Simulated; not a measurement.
According to plane-wave PAW r²SCAN, WC in the hexagonal phase (P-6m2; W on 1a, C on 1f) relaxes to a = 2.912 Å, c = 2.836 Å. C has 6 nearest neighbours from 2.20 Å (trigonal prismatic). Its formation energy from the elements is -17 kJ/mol of atoms, with no fitted shifts.

Electronic character: metallic (no gap). Gap from r²SCAN with spin–orbit coupling: none (metallic).

The bulk modulus is 400 GPa. Bader charges are W +1.48, C -1.48 e.

Measured, for comparison: ΔH_f (eV/atom) -0.21 [room temperature; 298 K; as given in Amanda Wang, Ryan Kingsbury, Matthew McDermott et al., Scientific Reports (2021), doi:10.1038/s41598-021-94550-5] against -0.18. The calculation is for a static lattice.

The r²SCAN relaxation kept the symmetry of its start. The run is not spin-polarised. The references are the lowest solids computed at this level, not always the standard phases. Spin–orbit coupling is left out wherever it is not named.

Potentials: the later of the program's two PAW sets.
